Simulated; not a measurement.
Cs (bcc (W type)): measured values beside static-lattice DFT from the program (plane waves, PAW), each functional on its own relaxed cell.

Basis and source of the measured values:
- a, V: static lattice; 0 K; as given in Gábor I. Csonka, John P. Perdew, Adrienn Ruzsinszky et al., Physical Review B (2009), arXiv:0903.4037

| quantity | measured | r²SCAN | r²SCAN+D4 |
|---|---|---|---|
| a (Å) | 6.039 | 6.267 | … |
| V (Å³/atom) | 110.12 | 123.07 | … |

What belongs in the gaps?


- a (Å), r²SCAN+D4: 6.243
- V (Å³/atom), r²SCAN+D4: 121.66

Errors where the measurement is reduced to the static lattice: a: r²SCAN 3.8 %, r²SCAN+D4 3.4 %; V: r²SCAN 11.8 %, r²SCAN+D4 10.5 %.

All cells were relaxed under the symmetry of their starts (and spin orders); stability against distortions was not tested throughout. Spin–orbit coupling is left out wherever it is not named.

Potentials: the earlier of the program's two PAW sets. The files were generated under PBE; for other functionals the program regenerates the frozen cores, and for LDA and PBEsol the local potential too.

The program is a plane-wave DFT code.
